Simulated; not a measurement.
# AlSiP (singlet): PBE, r2SCAN, PBE0, B3LYP, r2SCAN0, wB97M-V over vertical spin and charge gaps and displaced geometries, cc-pVDZ, part 2 of 3

Gaussian basis; cc-pVDZ, all electrons in the functionals. The steps go on from the part before.

## (14) PBE0, charge 1, doublet

in.yaml reads:

```yaml
crystal:
  periodic: [false, false, false]
  atoms:
    - {symbol: Al, position_ang: [0.000000, 0.000000, 2.384233]}
    - {symbol: Si, position_ang: [0.000000, 0.000000, -0.204167]}
    - {symbol: P, position_ang: [0.000000, 0.000000, -2.180067]}
basis:
  gaussian: {orbitals: cc-pVDZ}
total_charge: 1
magnetization: {spin_polarized: true, initial_magnetization: 1}
hamiltonian: {xc: {name: PBE0}}
output: {forces: true, orbitals: {seedname: orbitals}}
```

The run is started by

```sh
dft run in.yaml --threads 1 --pin off --events-out ev --progress --plain --max-ram 2393MiB
```

Output:

```text
Functional definition: PBE0
  name "PBE0"
  cite "Adamo & Barone, J. Chem. Phys. 110, 6158 (1999) doi:10.1063/1.478522"
  cite "Perdew, Burke & Ernzerhof, Phys. Rev. Lett. 77, 3865 (1996) doi:10.1103/PhysRevLett.77.3865"
  parent pbe
  parameter a = 0.25
  parameter kappa = 0.804
  parameter beta = 0.06672455060314922
  exchange = (1 - a)*pbe_x(kappa = kappa, mu = beta*pi^2/3) + a*exact_x
  correlation = pbe_c(beta = beta)
559 factors; integrals over basis functions are off by at most 8.7e-4 eV
mean field evaluation 1: about -23733.4495 eV, gradient 2.9e1 eV
mean field evaluation 2: about -23592.8577 eV, gradient 9.2e1 eV
mean field evaluation 4: about -23741.2535 eV, gradient 1.4e1 eV
mean field evaluation 8: about -23743.0137 eV, gradient 2.7e-1 eV
mean field evaluation 16: about -23743.0164 eV, gradient 7.3e-3 eV
mean field evaluation 32: about -23743.1363 eV, gradient 2.4e-1 eV
mean field evaluation 64: about -23742.3995 eV, gradient 7.1e0 eV
mean field evaluation 96: about -23743.1356 eV, gradient 6.9e-1 eV
mean field -23743.14969464 eV, -872.5446575931 hartree, gradient 4.9e-7 eV, S^2 0.778544; 11 other end points of the search recorded, 0 dependent functions left out
the calculation of the forces begins
reference -23743.14971862 eV, -872.5446584744 hartree; 21, 20 occupied and 33, 34 virtual orbitals, 559 factors
WARN: the results are in doubt because the forces break the atoms' symmetry
Total energy: -23743.14971862 eV, -872.5446584744 hartree
Atom 0 at     0.000000     0.000000     2.384233 Å, force    -0.008733    -0.020496     1.360313 eV/Å
Atom 1 at     0.000000     0.000000    -0.204167 Å, force     0.020174     0.047344     0.986988 eV/Å
Atom 2 at     0.000000     0.000000    -2.180067 Å, force    -0.011440    -0.026849    -2.347302 eV/Å
Dipole moment:    -0.014107    -0.033101     0.934890 e Å
In doubt: the forces break the atoms' symmetry
```

Run time: 46 s. Hardware: 1 thread of Intel Xeon at 2.50GHz, shared host.

From the report: ⟨S²⟩ of the determinant 0.779 (pure doublet: 0.75). The program marks this result as in doubt; its last lines say why.

From charge 0, singlet: +8202.0 meV.

## (15) PBE0, displaced geometry v1

in.yaml reads:

```yaml
crystal:
  periodic: [false, false, false]
  atoms:
    - {symbol: Al, position_ang: [-0.015433, -0.009008, 2.405873]}
    - {symbol: Si, position_ang: [-0.016266, -0.025151, -0.193680]}
    - {symbol: P, position_ang: [0.031698, 0.034159, -2.212193]}
basis:
  gaussian: {orbitals: cc-pVDZ}
magnetization: {spin_polarized: true, initial_magnetization: 0}
hamiltonian: {xc: {name: PBE0}}
output: {forces: true, orbitals: {seedname: orbitals}}
```

Same command.

Output, shortened:

```text
Functional definition: PBE0
  name "PBE0"
  cite "Adamo & Barone, J. Chem. Phys. 110, 6158 (1999) doi:10.1063/1.478522"
  cite "Perdew, Burke & Ernzerhof, Phys. Rev. Lett. 77, 3865 (1996) doi:10.1103/PhysRevLett.77.3865"
  parent pbe
[...]
559 factors; integrals over basis functions are off by at most 7.9e-4 eV
[...]
reference -23751.34580083 eV, -872.8458589402 hartree; 21, 21 occupied and 33, 33 virtual orbitals, 559 factors
Total energy: -23751.34580083 eV, -872.8458589402 hartree
Atom 0 at    -0.015433    -0.009008     2.405873 Å, force     0.001215     0.001591    -0.035653 eV/Å
Atom 1 at    -0.016266    -0.025151    -0.193680 Å, force     0.014626     0.017616    -0.697491 eV/Å
Atom 2 at     0.031698     0.034159    -2.212193 Å, force    -0.015841    -0.019207     0.733143 eV/Å
Dipole moment:    -0.010190    -0.009745     0.926632 e Å
```

Run time: 15 s. Hardware: 1 thread of Intel Xeon at 2.50GHz, shared host.

From the report: ⟨S²⟩ of the determinant 0.000 (pure singlet: 0.00).

From charge 0, singlet: +6.0 meV.

## (16) PBE0, displaced geometry v2

in.yaml reads:

```yaml
crystal:
  periodic: [false, false, false]
  atoms:
    - {symbol: Al, position_ang: [0.084376, 0.005225, 2.379231]}
    - {symbol: Si, position_ang: [-0.080498, 0.013599, -0.197575]}
    - {symbol: P, position_ang: [-0.003878, -0.018825, -2.181656]}
basis:
  gaussian: {orbitals: cc-pVDZ}
magnetization: {spin_polarized: true, initial_magnetization: 0}
hamiltonian: {xc: {name: PBE0}}
output: {orbitals: {seedname: orbitals}}
```

The command is unchanged.

Output, shortened:

```text
Functional definition: PBE0
  name "PBE0"
  cite "Adamo & Barone, J. Chem. Phys. 110, 6158 (1999) doi:10.1063/1.478522"
  cite "Perdew, Burke & Ernzerhof, Phys. Rev. Lett. 77, 3865 (1996) doi:10.1103/PhysRevLett.77.3865"
  parent pbe
[...]
559 factors; integrals over basis functions are off by at most 8.5e-4 eV
[...]
mean field -23751.35558005 eV, -872.8462183198 hartree, gradient 1.3e-5 eV, S^2 0.000000; 3 other end points of the search recorded, 0 dependent functions left out
reference -23751.35560296 eV, -872.8462191618 hartree; 21, 21 occupied and 33, 33 virtual orbitals, 559 factors
Total energy: -23751.35560296 eV, -872.8462191618 hartree
```

It took 16 s on 1 thread of Intel Xeon at 2.50GHz, shared host.

From the report: ⟨S²⟩ of the determinant 0.000 (pure singlet: 0.00).

From charge 0, singlet: -3.8 meV.

## (17) B3LYP, charge 0, singlet

in.yaml reads:

```yaml
crystal:
  periodic: [false, false, false]
  atoms:
    - {symbol: Al, position_ang: [0.000000, 0.000000, 2.384233]}
    - {symbol: Si, position_ang: [0.000000, 0.000000, -0.204167]}
    - {symbol: P, position_ang: [0.000000, 0.000000, -2.180067]}
basis:
  gaussian: {orbitals: cc-pVDZ}
magnetization: {spin_polarized: true, initial_magnetization: 0}
hamiltonian: {xc: {name: B3LYP}}
```

The command is unchanged.

Output, shortened:

```text
Functional definition: B3LYP
  name "B3LYP"
  cite "Stephens, Devlin, Chabalowski & Frisch, J. Phys. Chem. 98, 11623 (1994) doi:10.1021/j100096a001"
  cite "Becke, Phys. Rev. A 38, 3098 (1988) doi:10.1103/PhysRevA.38.3098"
  cite "Lee, Yang & Parr, Phys. Rev. B 37, 785 (1988) doi:10.1103/PhysRevB.37.785"
  cite "Vosko, Wilk & Nusair, Can. J. Phys. 58, 1200 (1980) doi:10.1139/p80-159"
[...]
559 factors; integrals over basis functions are off by at most 8.7e-4 eV
[...]
mean field -23762.78645650 eV, -873.2662952812 hartree, gradient 9.8e-6 eV, S^2 0.000000; 3 other end points of the search recorded, 0 dependent functions left out
reference -23762.78667361 eV, -873.2663032600 hartree; 21, 21 occupied and 33, 33 virtual orbitals, 559 factors
Total energy: -23762.78667361 eV, -873.2663032600 hartree
```

Run time: 12 s. Hardware: 1 thread of Intel Xeon at 2.50GHz, shared host.

From the report: ⟨S²⟩ of the determinant 0.000 (pure singlet: 0.00).

## (18) B3LYP, charge 0, triplet

in.yaml, as its differences from that of step 17:

```diff
@@ -8,3 +8,3 @@
   gaussian: {orbitals: cc-pVDZ}
-magnetization: {spin_polarized: true, initial_magnetization: 0}
+magnetization: {spin_polarized: true, initial_magnetization: 2}
 hamiltonian: {xc: {name: B3LYP}}
```

Launched as before.

Output, shortened:

```text
Functional definition: B3LYP
  name "B3LYP"
  cite "Stephens, Devlin, Chabalowski & Frisch, J. Phys. Chem. 98, 11623 (1994) doi:10.1021/j100096a001"
  cite "Becke, Phys. Rev. A 38, 3098 (1988) doi:10.1103/PhysRevA.38.3098"
  cite "Lee, Yang & Parr, Phys. Rev. B 37, 785 (1988) doi:10.1103/PhysRevB.37.785"
  cite "Vosko, Wilk & Nusair, Can. J. Phys. 58, 1200 (1980) doi:10.1139/p80-159"
[...]
559 factors; integrals over basis functions are off by at most 8.7e-4 eV
[...]
mean field -23761.11698586 eV, -873.2049433668 hartree, gradient 6.5e-6 eV, S^2 2.008411; 11 other end points of the search recorded, 0 dependent functions left out
reference -23761.11720438 eV, -873.2049513974 hartree; 22, 20 occupied and 32, 34 virtual orbitals, 559 factors
Total energy: -23761.11720438 eV, -873.2049513974 hartree
```

Run time: 31 s. Hardware: 1 thread of Intel Xeon at 2.50GHz, shared host.

From the report: ⟨S²⟩ of the determinant 2.008 (pure triplet: 2.00).

From charge 0, singlet: +1669.5 meV.

## (19) B3LYP, charge 1, doublet

in.yaml, as its differences from that of step 18:

```diff
@@ -8,3 +8,4 @@
   gaussian: {orbitals: cc-pVDZ}
-magnetization: {spin_polarized: true, initial_magnetization: 2}
+total_charge: 1
+magnetization: {spin_polarized: true, initial_magnetization: 1}
 hamiltonian: {xc: {name: B3LYP}}
```

Launched as before.

Output, shortened:

```text
Functional definition: B3LYP
  name "B3LYP"
  cite "Stephens, Devlin, Chabalowski & Frisch, J. Phys. Chem. 98, 11623 (1994) doi:10.1021/j100096a001"
  cite "Becke, Phys. Rev. A 38, 3098 (1988) doi:10.1103/PhysRevA.38.3098"
  cite "Lee, Yang & Parr, Phys. Rev. B 37, 785 (1988) doi:10.1103/PhysRevB.37.785"
  cite "Vosko, Wilk & Nusair, Can. J. Phys. 58, 1200 (1980) doi:10.1139/p80-159"
[...]
559 factors; integrals over basis functions are off by at most 8.7e-4 eV
[...]
mean field -23754.64184648 eV, -872.9669863835 hartree, gradient 3.4e-6 eV, S^2 0.767305; 13 other end points of the search recorded, 0 dependent functions left out
reference -23754.64206379 eV, -872.9669943697 hartree; 21, 20 occupied and 33, 34 virtual orbitals, 559 factors
Total energy: -23754.64206379 eV, -872.9669943697 hartree
```

Wall time 39 s (1 thread of Intel Xeon at 2.50GHz, shared host).

From the report: ⟨S²⟩ of the determinant 0.767 (pure doublet: 0.75).

From charge 0, singlet: +8144.6 meV.

## (20) B3LYP, displaced geometry v1

in.yaml reads:

```yaml
crystal:
  periodic: [false, false, false]
  atoms:
    - {symbol: Al, position_ang: [-0.015433, -0.009008, 2.405873]}
    - {symbol: Si, position_ang: [-0.016266, -0.025151, -0.193680]}
    - {symbol: P, position_ang: [0.031698, 0.034159, -2.212193]}
basis:
  gaussian: {orbitals: cc-pVDZ}
magnetization: {spin_polarized: true, initial_magnetization: 0}
hamiltonian: {xc: {name: B3LYP}}
```

The command is unchanged.

Output, shortened:

```text
Functional definition: B3LYP
  name "B3LYP"
  cite "Stephens, Devlin, Chabalowski & Frisch, J. Phys. Chem. 98, 11623 (1994) doi:10.1021/j100096a001"
  cite "Becke, Phys. Rev. A 38, 3098 (1988) doi:10.1103/PhysRevA.38.3098"
  cite "Lee, Yang & Parr, Phys. Rev. B 37, 785 (1988) doi:10.1103/PhysRevB.37.785"
  cite "Vosko, Wilk & Nusair, Can. J. Phys. 58, 1200 (1980) doi:10.1139/p80-159"
[...]
559 factors; integrals over basis functions are off by at most 7.9e-4 eV
[...]
mean field -23762.79332197 eV, -873.2665475826 hartree, gradient 1.2e-5 eV, S^2 0.000000; 3 other end points of the search recorded, 0 dependent functions left out
reference -23762.79353992 eV, -873.2665555920 hartree; 21, 21 occupied and 33, 33 virtual orbitals, 559 factors
Total energy: -23762.79353992 eV, -873.2665555920 hartree
```

It took 9.5 s on 1 thread of Intel Xeon at 2.50GHz, shared host.

From the report: ⟨S²⟩ of the determinant 0.000 (pure singlet: 0.00).

From charge 0, singlet: -6.9 meV.

## (21) B3LYP, displaced geometry v2

in.yaml reads:

```yaml
crystal:
  periodic: [false, false, false]
  atoms:
    - {symbol: Al, position_ang: [0.084376, 0.005225, 2.379231]}
    - {symbol: Si, position_ang: [-0.080498, 0.013599, -0.197575]}
    - {symbol: P, position_ang: [-0.003878, -0.018825, -2.181656]}
basis:
  gaussian: {orbitals: cc-pVDZ}
magnetization: {spin_polarized: true, initial_magnetization: 0}
hamiltonian: {xc: {name: B3LYP}}
```

The command is unchanged.

Output, shortened:

```text
Functional definition: B3LYP
  name "B3LYP"
  cite "Stephens, Devlin, Chabalowski & Frisch, J. Phys. Chem. 98, 11623 (1994) doi:10.1021/j100096a001"
  cite "Becke, Phys. Rev. A 38, 3098 (1988) doi:10.1103/PhysRevA.38.3098"
  cite "Lee, Yang & Parr, Phys. Rev. B 37, 785 (1988) doi:10.1103/PhysRevB.37.785"
  cite "Vosko, Wilk & Nusair, Can. J. Phys. 58, 1200 (1980) doi:10.1139/p80-159"
[...]
559 factors; integrals over basis functions are off by at most 8.5e-4 eV
[...]
mean field -23762.79244995 eV, -873.2665155366 hartree, gradient 6.7e-6 eV, S^2 0.000000; 3 other end points of the search recorded, 0 dependent functions left out
reference -23762.79266649 eV, -873.2665234943 hartree; 21, 21 occupied and 33, 33 virtual orbitals, 559 factors
Total energy: -23762.79266649 eV, -873.2665234943 hartree
```

It took 16 s on 1 thread of Intel Xeon at 2.50GHz, shared host.

From the report: ⟨S²⟩ of the determinant 0.000 (pure singlet: 0.00).

From charge 0, singlet: -6.0 meV.

## (22) r2SCAN0, charge 0, singlet

in.yaml reads:

```yaml
crystal:
  periodic: [false, false, false]
  atoms:
    - {symbol: Al, position_ang: [0.000000, 0.000000, 2.384233]}
    - {symbol: Si, position_ang: [0.000000, 0.000000, -0.204167]}
    - {symbol: P, position_ang: [0.000000, 0.000000, -2.180067]}
basis:
  gaussian: {orbitals: cc-pVDZ}
magnetization: {spin_polarized: true, initial_magnetization: 0}
hamiltonian: {xc: {name: r2SCAN0}}
```

Same command.

Output, shortened:

```text
Functional definition: r2SCAN0
  name "r2SCAN0"
  cite "Bursch, Neugebauer, Ehlert & Grimme, J. Chem. Phys. 156, 134105 (2022) doi:10.1063/5.0086040"
  cite "Furness, Kaplan, Ning, Perdew & Sun, J. Phys. Chem. Lett. 11, 8208 (2020) doi:10.1021/acs.jpclett.0c02405"
  cite "Furness, Kaplan, Ning, Perdew & Sun, J. Phys. Chem. Lett. 11, 9248 (2020) doi:10.1021/acs.jpclett.0c03077"
  parent r2scan
[...]
559 factors; integrals over basis functions are off by at most 8.7e-4 eV
[...]
mean field -23758.49510112 eV, -873.1085908799 hartree, gradient 2.4e-6 eV, S^2 0.000000; 3 other end points of the search recorded, 0 dependent functions left out
reference -23758.49510984 eV, -873.1085912003 hartree; 21, 21 occupied and 33, 33 virtual orbitals, 559 factors
Total energy: -23758.49510984 eV, -873.1085912003 hartree
```

Run time: 41 s. Hardware: 1 thread of Intel Xeon at 2.50GHz, shared host.

From the report: ⟨S²⟩ of the determinant 0.000 (pure singlet: 0.00).

## (23) r2SCAN0, charge 1, doublet

in.yaml, as its differences from that of step 22:

```diff
@@ -8,3 +8,4 @@
   gaussian: {orbitals: cc-pVDZ}
-magnetization: {spin_polarized: true, initial_magnetization: 0}
+total_charge: 1
+magnetization: {spin_polarized: true, initial_magnetization: 1}
 hamiltonian: {xc: {name: r2SCAN0}}
```

Launched as before.

Output, shortened:

```text
Functional definition: r2SCAN0
  name "r2SCAN0"
  cite "Bursch, Neugebauer, Ehlert & Grimme, J. Chem. Phys. 156, 134105 (2022) doi:10.1063/5.0086040"
  cite "Furness, Kaplan, Ning, Perdew & Sun, J. Phys. Chem. Lett. 11, 8208 (2020) doi:10.1021/acs.jpclett.0c02405"
  cite "Furness, Kaplan, Ning, Perdew & Sun, J. Phys. Chem. Lett. 11, 9248 (2020) doi:10.1021/acs.jpclett.0c03077"
  parent r2scan
[...]
559 factors; integrals over basis functions are off by at most 8.7e-4 eV
[...]
mean field -23750.28117314 eV, -872.8067345941 hartree, gradient 8.4e-6 eV, S^2 0.849329; 11 other end points of the search recorded, 0 dependent functions left out
reference -23750.28118243 eV, -872.8067349357 hartree; 21, 20 occupied and 33, 34 virtual orbitals, 559 factors
Total energy: -23750.28118243 eV, -872.8067349357 hartree
```

Run time: 78 s. Hardware: 1 thread of Intel Xeon at 2.50GHz, shared host.

From the report: ⟨S²⟩ of the determinant 0.849 (pure doublet: 0.75).

From charge 0, singlet: +8213.9 meV.

## (24) r2SCAN0, displaced geometry v1

in.yaml reads:

```yaml
crystal:
  periodic: [false, false, false]
  atoms:
    - {symbol: Al, position_ang: [-0.015433, -0.009008, 2.405873]}
    - {symbol: Si, position_ang: [-0.016266, -0.025151, -0.193680]}
    - {symbol: P, position_ang: [0.031698, 0.034159, -2.212193]}
basis:
  gaussian: {orbitals: cc-pVDZ}
magnetization: {spin_polarized: true, initial_magnetization: 0}
hamiltonian: {xc: {name: r2SCAN0}}
```

Launched as before.

Output, shortened:

```text
Functional definition: r2SCAN0
  name "r2SCAN0"
  cite "Bursch, Neugebauer, Ehlert & Grimme, J. Chem. Phys. 156, 134105 (2022) doi:10.1063/5.0086040"
  cite "Furness, Kaplan, Ning, Perdew & Sun, J. Phys. Chem. Lett. 11, 8208 (2020) doi:10.1021/acs.jpclett.0c02405"
  cite "Furness, Kaplan, Ning, Perdew & Sun, J. Phys. Chem. Lett. 11, 9248 (2020) doi:10.1021/acs.jpclett.0c03077"
  parent r2scan
[...]
559 factors; integrals over basis functions are off by at most 7.9e-4 eV
[...]
mean field -23758.48081886 eV, -873.1080660165 hartree, gradient 2.7e-6 eV, S^2 0.069920; 6 other end points of the search recorded, 0 dependent functions left out
reference -23758.48082765 eV, -873.1080663395 hartree; 21, 21 occupied and 33, 33 virtual orbitals, 559 factors
Total energy: -23758.48082765 eV, -873.1080663395 hartree
```

Run time: 51 s. Hardware: 1 thread of Intel Xeon at 2.50GHz, shared host.

From the report: ⟨S²⟩ of the determinant 0.070 (pure singlet: 0.00).

From charge 0, singlet: +14.3 meV.

[end of part 2 of 3]
